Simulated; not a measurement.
# AlH₂− (singlet): correlated methods under varied settings at distance Al1–H2 = 2.048 Å

What do other methods and options give for AlH₂− (singlet) at this geometry, and how long do they take?

Program: an electronic-structure code, Gaussian basis. Level of theory: the settings change from run to run. These are calculated values, not measurements.

17 further runs of the same task are left out: 13 that didn't finish, 4 set aside as unsound or not needed.

**1. The geometry**

The geometry derives from a PBE0/def2-TZVPD stationary point (not a proven minimum). One bond is set to the value named and the two fragments are kept rigid.

3 atoms, charge -1, spin multiplicity 1.

Atoms are counted from 1 here; the program's logs count them from 0.

Bond lengths: Al1–H3 1.697 Å.

**2. CCSD(T) on RHF/6-31++G****

File in.yaml:

```yaml
crystal:
  periodic: [false, false, false]
  atoms:
    - {symbol: Al, position_ang: [0.000000, -0.089436, 0.008870]}
    - {symbol: H, position_ang: [0.000000, 1.317696, -1.479178]}
    - {symbol: H, position_ang: [0.000000, 1.076405, 1.241750]}
basis:
  gaussian: {orbitals: "6-31++G**"}
total_charge: -1
magnetization: {spin_polarized: false}
correlation: {method: ccsd_t, electrons: outside_noble_gas}
scf: {lower_state_search: off}
output: {forces: true}
```

On the command line:

```sh
dft run in.yaml --threads 1 --pin off --events-out ev --progress --plain --max-ram 2393MiB
```

Log:

```text
Functional definition: HF
  name "HF"
  cite "Fock, Z. Phys. 61, 126 (1930) doi:10.1007/BF01340294"
  parent pbe
  exchange = exact_x
  correlation = 0
these checks for a lower state are left out or cut short: starts, cluster_reference, orbital_swaps, neighbouring_geometries, increment
293 factors; integrals over basis functions are off by at most 8.3e-4 eV
mean field evaluation 1: about -6611.8543 eV, gradient 7.8e0 eV
mean field evaluation 2: about -6611.8563 eV, gradient 7.8e0 eV
mean field evaluation 4: about -6612.3920 eV, gradient 7.8e-1 eV
mean field evaluation 8: about -6612.4041 eV, gradient 1.8e-3 eV
mean field -6612.40407753 eV, -243.0013678007 hartree, gradient 3.2e-6 eV, S^2 0.000000; 0 other end points of the search recorded, 0 dependent functions left out; unrestricted orbitals would lower it
5 core orbitals not correlated: weight in the atoms' cores, before any rotation towards them, 1.000 or more for the frozen orbitals, at most 0.000 for the correlated occupied ones
reference -6612.40407753 eV, -243.0013678007 hartree; 3, 3 occupied and 27, 27 virtual orbitals, 293 factors
second order -1.89261276 eV of doubles, -0.00000000 eV of singles
cycle   1  -2.29718150 eV  change   -4.0e-1 eV  update   6.9e-2
cycle   2  -2.51738685 eV  change   -2.2e-1 eV  update   3.1e-2
cycle   3  -2.52548672 eV  change   -8.1e-3 eV  update   8.8e-3
cycle   4  -2.52703214 eV  change   -1.5e-3 eV  update   3.4e-3
cycle   5  -2.52724156 eV  change   -2.1e-4 eV  update   1.3e-3
cycle   6  -2.52693988 eV  change    3.0e-4 eV  update   4.4e-4
cycle   7  -2.52697288 eV  change   -3.3e-5 eV  update   1.6e-4
cycle   8  -2.52701731 eV  change   -4.4e-5 eV  update   5.8e-5
cycle   9  -2.52699053 eV  change    2.7e-5 eV  update   2.0e-5
cycle  10  -2.52699312 eV  change   -2.6e-6 eV  update   7.1e-6
cycle  11  -2.52699308 eV  change    4.1e-8 eV  update   2.7e-6
cycle  12  -2.52699443 eV  change   -1.4e-6 eV  update   9.8e-7
perturbative correction -0.05263891 eV, -0.0019344442 hartree
the calculation of the forces begins
Total energy: -6614.98371087 eV, -243.0961675774 hartree
Atom 0 at     0.000000    -0.089436     0.008870 Å, force     0.000000     1.012994    -0.909777 eV/Å
Atom 1 at     0.000000     1.317696    -1.479178 Å, force    -0.000000    -0.935629     0.978996 eV/Å
Atom 2 at     0.000000     1.076405     1.241750 Å, force    -0.000000    -0.077365    -0.069219 eV/Å
Dipole moment:    -0.000000    -0.208911     0.266236 e Å
Checks for a lower state left out: starts, cluster_reference, orbital_swaps, neighbouring_geometries, increment
```

It took 0.39 s on 1 thread of Arm Neoverse V1, shared host.

From the report: correlation -2.5796 eV; T1 0.018; largest double amplitude 0.06.

**3. CCSD(T) on RHF/6-31++G****

in.yaml: that of step 2 with these lines changed.

```diff
@@ -10,4 +10,3 @@
 magnetization: {spin_polarized: false}
-correlation: {method: ccsd_t, electrons: outside_noble_gas}
+correlation: {method: ccsd_t, electrons: all}
 scf: {lower_state_search: off}
-output: {forces: true}
```

Same command.

Log:

```text
Functional definition: HF
  name "HF"
  cite "Fock, Z. Phys. 61, 126 (1930) doi:10.1007/BF01340294"
  parent pbe
  exchange = exact_x
  correlation = 0
these checks for a lower state are left out or cut short: stability, starts, cluster_reference, orbital_swaps, neighbouring_geometries, increment
293 factors; integrals over basis functions are off by at most 8.3e-4 eV
mean field evaluation 1: about -6611.8543 eV, gradient 7.8e0 eV
mean field evaluation 2: about -6611.8563 eV, gradient 7.8e0 eV
mean field evaluation 4: about -6612.3920 eV, gradient 7.8e-1 eV
mean field evaluation 8: about -6612.4041 eV, gradient 1.8e-3 eV
mean field -6612.40407753 eV, -243.0013678007 hartree, gradient 3.2e-6 eV, S^2 0.000000; 0 other end points of the search recorded, 0 dependent functions left out
reference -6612.40407753 eV, -243.0013678007 hartree; 8, 8 occupied and 27, 27 virtual orbitals, 293 factors
second order -2.16565426 eV of doubles, -0.00000000 eV of singles
cycle   1  -2.56527439 eV  change   -4.0e-1 eV  update   6.8e-2
cycle   2  -2.78585325 eV  change   -2.2e-1 eV  update   3.1e-2
cycle   3  -2.79229993 eV  change   -6.4e-3 eV  update   8.8e-3
cycle   4  -2.79430982 eV  change   -2.0e-3 eV  update   3.4e-3
cycle   5  -2.79454091 eV  change   -2.3e-4 eV  update   1.3e-3
cycle   6  -2.79417617 eV  change    3.6e-4 eV  update   4.5e-4
cycle   7  -2.79421993 eV  change   -4.4e-5 eV  update   1.6e-4
cycle   8  -2.79426238 eV  change   -4.2e-5 eV  update   5.8e-5
cycle   9  -2.79423585 eV  change    2.7e-5 eV  update   2.0e-5
cycle  10  -2.79423883 eV  change   -3.0e-6 eV  update   7.4e-6
perturbative correction -0.06145580 eV, -0.0022584590 hartree
Total energy: -6615.25977216 eV, -243.1063126429 hartree
Checks for a lower state left out: stability, starts, cluster_reference, orbital_swaps, neighbouring_geometries, increment
```

It took 0.3 s on 1 thread of Arm Neoverse V1, shared host.

From the report: correlation -2.8557 eV; T1 0.012; largest double amplitude 0.06.

**4. MP2 on RHF/aug-cc-pVDZ**

in.yaml: that of step 3 with these lines changed.

```diff
@@ -7,6 +7,5 @@
 basis:
-  gaussian: {orbitals: "6-31++G**"}
+  gaussian: {orbitals: aug-cc-pVDZ}
 total_charge: -1
 magnetization: {spin_polarized: false}
-correlation: {method: ccsd_t, electrons: all}
-scf: {lower_state_search: off}
+correlation: {method: mp2, electrons: all}
```

The command is unchanged.

Log:

```text
Functional definition: HF
  name "HF"
  cite "Fock, Z. Phys. 61, 126 (1930) doi:10.1007/BF01340294"
  parent pbe
  exchange = exact_x
  correlation = 0
439 factors; integrals over basis functions are off by at most 5.2e-4 eV
mean field evaluation 1: about -6612.2290 eV, gradient 7.8e0 eV
mean field evaluation 2: about -6612.2290 eV, gradient 7.8e0 eV
mean field evaluation 4: about -6612.7889 eV, gradient 7.8e-1 eV
mean field evaluation 8: about -6612.8014 eV, gradient 2.4e-3 eV
mean field evaluation 16: about -6608.4720 eV, gradient 1.1e-5 eV
mean field evaluation 32: about -6612.8014 eV, gradient 2.2e-6 eV
mean field -6612.80144475 eV, -243.0159707769 hartree, gradient 2.2e-6 eV, S^2 0.000000; 3 other end points of the search recorded, 0 dependent functions left out; unrestricted orbitals would lower it
reference -6612.80144475 eV, -243.0159707769 hartree; 8, 8 occupied and 37, 37 virtual orbitals, 439 factors
second order -2.47334108 eV of doubles, -0.00000000 eV of singles
Total energy: -6615.27478584 eV, -243.1068643852 hartree
```

Wall time 0.3 s (1 thread of Arm Neoverse V1, shared host).

**5. CASCI(4,2)/6-31++G****

File in.yaml:

```yaml
crystal:
  periodic: [false, false, false]
  atoms:
    - {symbol: Al, position_ang: [0.000000, -0.089436, 0.008870]}
    - {symbol: H, position_ang: [0.000000, 1.317696, -1.479178]}
    - {symbol: H, position_ang: [0.000000, 1.076405, 1.241750]}
basis:
  gaussian: {orbitals: "6-31++G**", point_charges: [{charge: 1.00, position_ang: [4.715, -0.498, -0.313]}]}
total_charge: -1
hamiltonian: {pseudopotentials: {relativity: scalar}}
correlation: {active_space: {window: {electrons: 4, orbitals: 2}, fixed_orbitals: true}}
output: {forces: true}
```

Launched as before.

Log:

```text
Functional definition: HF
  name "HF"
  cite "Fock, Z. Phys. 61, 126 (1930) doi:10.1007/BF01340294"
  parent pbe
  exchange = exact_x
  correlation = 0
293 factors; integrals over basis functions are off by at most 8.3e-4 eV
mean field evaluation 1: about -6625.5389 eV, gradient 8.0e0 eV
mean field evaluation 2: about -6625.5410 eV, gradient 8.0e0 eV
mean field evaluation 4: about -6626.1250 eV, gradient 8.9e-1 eV
mean field evaluation 8: about -6626.1466 eV, gradient 2.0e-3 eV
a density is far from that of the atoms, so the factors are made again for it
309 factors; integrals over basis functions are off by at most 8.3e-4 eV
mean field evaluation 16: about -6626.1465 eV, gradient 1.1e-6 eV
mean field -6626.14654645 eV, -243.5063942186 hartree, gradient 6.4e-6 eV, S^2 0.000000; 1 other end points of the search recorded, 0 dependent functions left out
reference -6626.14654645 eV, -243.5063942186 hartree; 8, 8 occupied and 27, 27 virtual orbitals, 309 factors
state -6626.14654645 eV, -243.5063942186 hartree
the calculation of the forces begins
mean field evaluation 32: about -6626.1465 eV, gradient 6.4e-6 eV
Total energy: -6626.14654645 eV, -243.5063942186 hartree
Relativity: scalar
Atom 0 at     0.000000    -0.089436     0.008870 Å, force     0.961638     1.786008    -0.978344 eV/Å
Atom 1 at     0.000000     1.317696    -1.479178 Å, force    -0.052917    -1.326061     1.208827 eV/Å
Atom 2 at     0.000000     1.076405     1.241750 Å, force    -0.160043    -0.469456    -0.256444 eV/Å
Dipole moment:    -0.780344    -0.090517     0.309217 e Å
```

It took 0.27 s on 1 thread of Arm Neoverse V1, shared host.

From the report: 1 determinant; active occupations 2.00, 2.00. With so small a space the active step adds no correlation: the energy is the mean field's.

**6. CISD/6-31++G****

File in.yaml:

```yaml
crystal:
  periodic: [false, false, false]
  atoms:
    - {symbol: Al, position_ang: [0.000000, -0.089436, 0.008870]}
    - {symbol: H, position_ang: [0.000000, 1.317696, -1.479178]}
    - {symbol: H, position_ang: [0.000000, 1.076405, 1.241750]}
basis:
  gaussian: {orbitals: "6-31++G**"}
total_charge: -1
correlation: {active_space: {ras: {orbitals: [3, 0, 27], electrons: 6, max_holes: 2, max_particles: 2}, fixed_orbitals: true}}
accuracy: high
```

Same command.

Log:

```text
Functional definition: HF
  name "HF"
  cite "Fock, Z. Phys. 61, 126 (1930) doi:10.1007/BF01340294"
  parent pbe
  exchange = exact_x
  correlation = 0
608 factors; integrals over basis functions are off by at most 3.3e-9 eV
mean field evaluation 1: about -6611.8541 eV, gradient 7.7e0 eV
mean field evaluation 2: about -6611.8563 eV, gradient 7.8e0 eV
mean field evaluation 4: about -6612.3921 eV, gradient 7.8e-1 eV
mean field evaluation 8: about -6612.4041 eV, gradient 1.9e-3 eV
mean field -6612.40409824 eV, -243.0013685620 hartree, gradient 5.0e-8 eV, S^2 0.000000; 0 other end points of the search recorded, 0 dependent functions left out
reference -6612.40409824 eV, -243.0013685620 hartree; 8, 8 occupied and 27, 27 virtual orbitals, 608 factors
state -6614.81472426 eV, -243.0899574342 hartree
Total energy: -6614.81472426 eV, -243.0899574342 hartree
```

Wall time 0.51 s (1 thread of Arm Neoverse V1, shared host).

From the report: 5,428 determinants.

**7. CCSDT on UHF/6-31G**

File in.yaml:

```yaml
crystal:
  periodic: [false, false, false]
  atoms:
    - {symbol: Al, position_ang: [0.000000, -0.089436, 0.008870]}
    - {symbol: H, position_ang: [0.000000, 1.317696, -1.479178]}
    - {symbol: H, position_ang: [0.000000, 1.076405, 1.241750]}
basis:
  gaussian: {orbitals: 6-31G}
total_charge: -1
magnetization: {spin_polarized: true, initial_magnetization: 0}
correlation: {method: ccsdt, electrons: valence, diis_vectors: 12}
accuracy: high
output: {forces: true}
```

Launched as before.

Log:

```text
Functional definition: HF
  name "HF"
  cite "Fock, Z. Phys. 61, 126 (1930) doi:10.1007/BF01340294"
  parent pbe
  exchange = exact_x
  correlation = 0
353 factors; integrals over basis functions are off by at most 3.0e-9 eV
mean field evaluation 1: about -6611.4592 eV, gradient 4.2e0 eV
mean field evaluation 2: about -6611.4600 eV, gradient 4.2e0 eV
mean field evaluation 4: about -6611.7845 eV, gradient 3.0e-1 eV
mean field evaluation 8: about -6611.7870 eV, gradient 4.4e-4 eV
mean field evaluation 16: about -6611.8083 eV, gradient 3.7e-2 eV
mean field evaluation 32: about -6611.7870 eV, gradient 2.4e-4 eV
mean field evaluation 64: about -6610.6070 eV, gradient 1.2e-1 eV
mean field evaluation 96: about -6609.4073 eV, gradient 2.2e0 eV
mean field evaluation 128: about -6610.6053 eV, gradient 4.7e-2 eV
mean field -6611.80837404 eV, -242.9794761012 hartree, gradient 6.6e-8 eV, S^2 0.226588; 7 other end points of the search recorded, 0 dependent functions left out
determinant -6611.80837404 eV, -242.9794761012 hartree, with singles and doubles -6613.43441620 eV, -243.0392320483 hartree
determinant -6610.60927877 eV, -242.9354101628 hartree, with singles and doubles -6612.34086089 eV, -242.9990446323 hartree
determinant -6608.53642742 eV, -242.8592342808 hartree, with singles and doubles -6610.02691620 eV, -242.9140087331 hartree
determinant -6611.78697474 eV, -242.9786896915 hartree, with singles and doubles -6613.44499258 eV, -243.0396207232 hartree
determinant -6611.80837404 eV, -242.9794761012 hartree, with singles and doubles -6613.44397510 eV, -243.0395833314 hartree
determinant -6611.78697474 eV, -242.9786896915 hartree, with singles and doubles -6613.44496648 eV, -243.0396197641 hartree
5 core orbitals not correlated: weight in the atoms' cores, before any rotation towards them, 1.000 or more for the frozen orbitals, at most 0.000 for the correlated occupied ones
reference -6611.78697474 eV, -242.9786896915 hartree; 3, 3 occupied and 9, 9 virtual orbitals, 353 factors
second order -1.10504673 eV of doubles, -0.00000000 eV of singles
cycle   1  -1.43619322 eV  change   -3.3e-1 eV  update   6.7e-2
cycle   2  -1.67104911 eV  change   -2.3e-1 eV  update   3.4e-2
cycle   3  -1.68408272 eV  change   -1.3e-2 eV  update   9.0e-3
cycle   4  -1.68654733 eV  change   -2.5e-3 eV  update   2.9e-3
cycle   5  -1.68603883 eV  change    5.1e-4 eV  update   1.3e-3
cycle   6  -1.68567182 eV  change    3.7e-4 eV  update   5.6e-4
cycle   7  -1.68596704 eV  change   -3.0e-4 eV  update   2.1e-4
cycle   8  -1.68581392 eV  change    1.5e-4 eV  update   9.5e-5
cycle   9  -1.68580020 eV  change    1.4e-5 eV  update   3.2e-5
cycle  10  -1.68582285 eV  change   -2.3e-5 eV  update   1.1e-5
cycle  11  -1.68581911 eV  change    3.7e-6 eV  update   3.9e-6
cycle  12  -1.68581901 eV  change    1.0e-7 eV  update   1.4e-6
cycle  13  -1.68581960 eV  change   -5.9e-7 eV  update   5.7e-7
cycle  14  -1.68581956 eV  change    3.3e-8 eV  update   2.0e-7
cycle  15  -1.68581947 eV  change    9.7e-8 eV  update   7.2e-8
cycle  16  -1.68581945 eV  change    1.5e-8 eV  update   3.7e-8
cycle  17  -1.68581940 eV  change    4.9e-8 eV  update   3.6e-8
cycle  18  -1.68581945 eV  change   -4.7e-8 eV  update   6.9e-8
cycle  19  -1.68581949 eV  change   -3.9e-8 eV  update   3.0e-8
cycle  20  -1.68581949 eV  change  -2.7e-10 eV  update   7.5e-9
cycle  21  -1.68581949 eV  change   4.2e-10 eV  update   2.3e-9
cycle  22  -1.68581949 eV  change   3.2e-10 eV  update  8.5e-10
cycle  23  -1.68581949 eV  change   1.1e-11 eV  update  2.8e-10
the calculation of the forces begins
Total energy: -6613.47279423 eV, -243.0406424151 hartree
Atom 0 at     0.000000    -0.089436     0.008870 Å, force    -0.000000     0.407925    -1.121564 eV/Å
Atom 1 at     0.000000     1.317696    -1.479178 Å, force     0.000000    -0.735988     0.796058 eV/Å
Atom 2 at     0.000000     1.076405     1.241750 Å, force     0.000000     0.328063     0.325506 eV/Å
Dipole moment:     0.000000     0.011478     0.205388 e Å
```

Wall time 1.4 s (1 thread of Arm Neoverse V1, shared host).

From the report: ⟨S²⟩ of the determinant 0.000 (pure singlet: 0.00); correlation -1.6858 eV; T1 0.017; largest double amplitude 0.10.

**8. All runs side by side**

Where basis and cores are those of an earlier FCI/6-31++G** run (-6615.0022 eV), and the state is the same kind, the miss against it is given.

| level | correlated | functions | energy (eV) | from FCI (meV) | time |
| --- | --- | --- | --- | --- | --- |
| CCSD(T) on RHF/6-31++G** | outside noble gas | 35 | -6614.9837 | 18.5 | 0.39 s |
| CCSD(T) on RHF/6-31++G** | all | 35 | -6615.2598 |  | 0.3 s |
| MP2 on RHF/aug-cc-pVDZ | all | 45 | -6615.2748 |  | 0.3 s |
| CASCI(4,2)/6-31++G** (beside a point charge, relativity set) |  | 35 | -6626.1465 |  | 0.27 s |
| CISD/6-31++G** | outside noble gas | 35 | -6614.8147 | 187.5 | 0.51 s |
| CCSDT on UHF/6-31G | valence | 17 | -6613.4728 |  | 1.4 s |

**9. Results**

| quantity | value |
| --- | --- |
| runs | 6 |
| quickest | CASCI(4,2)/6-31++G** (beside a point charge, relativity set), 0.27 s |
| slowest | CCSDT on UHF/6-31G, 1.4 s |

**Reading.** Total energies in different bases, with other cores or another treatment of relativity can't be set against each other. CCSDT on UHF/6-31G took 5 times as long as CASCI(4,2)/6-31++G** (beside a point charge, relativity set); the jobs differ in more than the method. Among the correlated runs with a miss given, it spans +18 to +187 meV.
